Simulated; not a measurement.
**SeCl2: single points with varied inputs**

How do the results and run time of SeCl2 respond when the settings are drawn wide?

Computed with an electronic-structure code, Gaussian basis. Level: the settings change from run to run.

## 1. The molecule

An earlier PBE0-D4 in a triple-zeta def2 set relaxation fixed the geometry.

3 atoms, charge 0, spin multiplicity 1.

Atoms are counted from 1 here; the program's logs count them from 0.

Bond lengths: Se1–Cl2 2.147 Å, Se1–Cl3 2.147 Å. Angles: Cl2–Se1–Cl3 101.5°.

## 2. RPBE/6-31G*

in.yaml reads:

```yaml
crystal:
  periodic: [false, false, false]
  atoms:
    - {symbol: Se, position_ang: [0.004937, -0.006916, -0.905217]}
    - {symbol: Cl, position_ang: [1.660145, -0.019080, 0.461826]}
    - {symbol: Cl, position_ang: [-1.665082, 0.025996, 0.443391]}
basis:
  gaussian: {orbitals: "6-31G*"}
hamiltonian: {xc: {name: RPBE}}
scf: {omitted_lower_state_checks: [starts]}
output: {forces: true}
```

Command:

```console
dft run in.yaml --threads 4 --pin off --events-out ev --progress --plain --max-ram 3916MiB
```

Output:

```text
Functional definition: RPBE
  name "RPBE"
  cite "Hammer, Hansen & Nørskov, Phys. Rev. B 59, 7413 (1999) doi:10.1103/PhysRevB.59.7413"
  cite "Perdew, Burke & Ernzerhof, Phys. Rev. Lett. 77, 3865 (1996) doi:10.1103/PhysRevLett.77.3865"
  parameter kappa = 0.804
  parameter beta = 0.06672455060314922
  exchange = rpbe_x(kappa = kappa, mu = beta*pi^2/3)
  correlation = pbe_c(beta = beta)
these checks for a lower state are left out or cut short: starts
822 factors; their error is unknown
mean field evaluation 1: about -90379.5407 eV, gradient 1.5e1 eV
mean field evaluation 2: about -90378.2195 eV, gradient 2.7e1 eV
mean field evaluation 4: about -90380.0423 eV, gradient 5.9e-1 eV
mean field evaluation 8: about -90379.9957 eV, gradient 2.5e-1 eV
mean field evaluation 16: about -90379.9957 eV, gradient 2.2e-5 eV
mean field -90379.99571577 eV, -3321.4035807930 hartree, gradient 2.2e-5 eV, S^2 0.000000; 0 other end points of the search recorded, 0 dependent functions left out
the calculation of the forces begins
reference -90379.99574051 eV, -3321.4035817024 hartree; 34, 34 occupied and 39, 39 virtual orbitals, 822 factors
Total energy: -90379.99574051 eV, -3321.4035817024 hartree
Atom 0 at     0.004937    -0.006916    -0.905217 Å, force     0.005982    -0.008878    -1.162643 eV/Å
Atom 1 at     1.660145    -0.019080     0.461826 Å, force     0.865523    -0.007333     0.586283 eV/Å
Atom 2 at    -1.665082     0.025996     0.443391 Å, force    -0.871505     0.016211     0.576360 eV/Å
Dipole moment:     0.001227    -0.001688    -0.220848 e Å
Checks for a lower state left out: starts
```

Run time: 0.5 s. Hardware: 4 threads of Arm Neoverse V2, shared host.

Largest force 1.163 eV/Å, dipole 1.06 D.

## 3. revPBE/x2c-TZVPPall

Set apart from the defaults: multiplicity 3, restricted open-shell orbitals, atoms shaken by 0.03 Å, D4 dispersion.

in.yaml reads:

```yaml
crystal:
  periodic: [false, false, false]
  atoms:
    - {symbol: Se, position_ang: [-0.002473, -0.032483, -0.933898]}
    - {symbol: Cl, position_ang: [1.645773, -0.035470, 0.443534]}
    - {symbol: Cl, position_ang: [-1.679104, 0.004176, 0.487646]}
basis:
  gaussian: {orbitals: x2c-TZVPPall}
magnetization: {spin_polarized: false, initial_magnetization: 2}
hamiltonian: {xc: {name: revPBE}, dispersion: d4}
scf: {omitted_lower_state_checks: [starts]}
output: {forces: true}
```

The command is unchanged.

Output (excerpt; [...] marks lines left out):

```text
Functional definition: revPBE
  name "revPBE"
  cite "Zhang & Yang, Phys. Rev. Lett. 80, 890 (1998) doi:10.1103/PhysRevLett.80.890"
  cite "Perdew, Burke & Ernzerhof, Phys. Rev. Lett. 77, 3865 (1996) doi:10.1103/PhysRevLett.77.3865"
[...]
973 factors; their error is unknown
[...]
mean field -91233.82725572 eV, -3352.7813111383 hartree, gradient 7.7e-6 eV, S^2 2.000000; 0 other end points of the search recorded, 0 dependent functions left out
[...]
reference -91233.82729124 eV, -3352.7813124440 hartree; 35, 33 occupied and 97, 99 virtual orbitals, 973 factors
Total energy: -91234.07145986 eV, -3352.7902854752 hartree
Relativity: scalar
Atom 0 at    -0.002473    -0.032483    -0.933898 Å, force     1.369733    -0.035317    -1.612005 eV/Å
Atom 1 at     1.645773    -0.035470     0.443534 Å, force     1.590638    -0.016260     0.206154 eV/Å
Atom 2 at    -1.679104     0.004176     0.487646 Å, force    -2.960371     0.051577     1.405851 eV/Å
Dipole moment:     0.114726    -0.004526    -0.266666 e Å
Checks for a lower state left out: starts
```

Wall time 2 s (4 threads of Arm Neoverse V2, shared host).

Largest force 3.278 eV/Å, dipole 1.39 D.

## 4. wB97M-V/def2-mTZVP

This run has charge -1, multiplicity 2.

in.yaml reads:

```yaml
crystal:
  periodic: [false, false, false]
  atoms:
    - {symbol: Se, position_ang: [0.004937, -0.006916, -0.905217]}
    - {symbol: Cl, position_ang: [1.660145, -0.019080, 0.461826]}
    - {symbol: Cl, position_ang: [-1.665082, 0.025996, 0.443391]}
basis:
  gaussian: {orbitals: def2-mTZVP}
total_charge: -1
magnetization: {spin_polarized: true, initial_magnetization: 1}
hamiltonian: {xc: {name: wB97M-V}}
output: {forces: true}
```

Launched as before.

Output (excerpt; [...] marks lines left out):

```text
Functional definition: wB97M-V
  name "wB97M-V"
  cite "Mardirossian & Head-Gordon, J. Chem. Phys. 144, 214110 (2016) doi:10.1063/1.4952647"
  cite "Becke, J. Chem. Phys. 107, 8554 (1997) doi:10.1063/1.475007"
  cite "Vydrov & Van Voorhis, J. Chem. Phys. 133, 244103 (2010) doi:10.1063/1.3521275"
  # Of w^i u^j: cxij and so on, Table III.
[...]
  gx(w, u) = 1 - cx + cx01*u + cx10*w
  gss(w, u) = css00 + css04*u^4 + css10*w + css20*w^2 + css43*w^4*u^3
  gos(w, u) = cos00 + cos10*w + (cos20 + cos21*u)*w^2 + (cos60 + cos61*u)*w^6
[...]
      + integral(e_c_pw_mod_opposite_spin*gos(b97_w_opposite, b97_u_opposite)) + vv10(b, c)
696 factors; integrals over basis functions are off by at most 9.2e-4 eV
176 factors; integrals over basis functions are off by at most 1.3e-5 eV
[...]
mean field -90390.94509523 eV, -3321.8059630667 hartree, gradient 3.5e-6 eV, S^2 0.752917; 2 other end points of the search recorded, 0 dependent functions left out
[...]
reference -90390.94512660 eV, -3321.8059642193 hartree; 35, 34 occupied and 45, 46 virtual orbitals, 696 factors
Total energy: -90390.94512660 eV, -3321.8059642193 hartree
Atom 0 at     0.004937    -0.006916    -0.905217 Å, force     0.025954    -0.033838    -4.425789 eV/Å
Atom 1 at     1.660145    -0.019080     0.461826 Å, force     4.231867    -0.040629     2.235686 eV/Å
Atom 2 at    -1.665082     0.025996     0.443391 Å, force    -4.257822     0.074467     2.190103 eV/Å
Dipole moment:     0.001513    -0.001901    -0.248517 e Å
```

Run time: 10 s. Hardware: 4 threads of Arm Neoverse V2, shared host.

Largest force 4.789 eV/Å, ⟨S²⟩ 0.753.

## 5. B3LYP5/cc-pVDZ

Options: multiplicity 3.

in.yaml reads:

```yaml
crystal:
  periodic: [false, false, false]
  atoms:
    - {symbol: Se, position_ang: [0.004937, -0.006916, -0.905217]}
    - {symbol: Cl, position_ang: [1.660145, -0.019080, 0.461826]}
    - {symbol: Cl, position_ang: [-1.665082, 0.025996, 0.443391]}
basis:
  gaussian: {orbitals: cc-pVDZ}
magnetization: {spin_polarized: true, initial_magnetization: 2}
hamiltonian: {xc: {name: B3LYP5}}
```

Launched as before.

Output (excerpt; [...] marks lines left out):

```text
Functional definition: B3LYP5
  name "B3LYP5"
  cite "Stephens, Devlin, Chabalowski & Frisch, J. Phys. Chem. 98, 11623 (1994) doi:10.1021/j100096a001"
  cite "Becke, Phys. Rev. A 38, 3098 (1988) doi:10.1103/PhysRevA.38.3098"
  cite "Lee, Yang & Parr, Phys. Rev. B 37, 785 (1988) doi:10.1103/PhysRevB.37.785"
  cite "Vosko, Wilk & Nusair, Can. J. Phys. 58, 1200 (1980) doi:10.1139/p80-159"
[...]
718 factors; integrals over basis functions are off by at most 1.1e-3 eV
[...]
mean field -90386.63288133 eV, -3321.6474921286 hartree, gradient 1.5e-5 eV, S^2 2.003612; 3 other end points of the search recorded, 0 dependent functions left out
reference -90386.63306768 eV, -3321.6474989768 hartree; 35, 33 occupied and 28, 30 virtual orbitals, 718 factors
Total energy: -90386.63306768 eV, -3321.6474989768 hartree
```

Run time: 3.7 s. Hardware: 4 threads of Arm Neoverse V2, shared host.

⟨S²⟩ 2.004.

## 6. The runs in one table

```csv
level,charge,multiplicity,geometry,functions,energy (eV),time
RPBE/6-31G*,0,1,relaxed,73,-90379.996,0.5 s
revPBE/x2c-TZVPPall,0,3,shaken,132,-91234.071,2 s
wB97M-V/def2-mTZVP,-1,2,relaxed,80,-90390.945,10 s
B3LYP5/cc-pVDZ,0,3,relaxed,63,-90386.633,3.7 s
```

## 7. Summary of results

```
quantity                     value
    runs                         4
quickest        RPBE/6-31G*, 0.5 s
 slowest  wB97M-V/def2-mTZVP, 10 s
```

**Reading.** The runs differ in state or geometry as well as level, so their energies can't be set against each other. Run time spans a factor of 20, from RPBE/6-31G* to wB97M-V/def2-mTZVP. The jobs differ in tasks and options as well as level. At the PBE0-D4/def2-TZVP geometry and in the same state, the sound runs without point charges leave forces up to 1.16 eV/Å (RPBE/6-31G*).
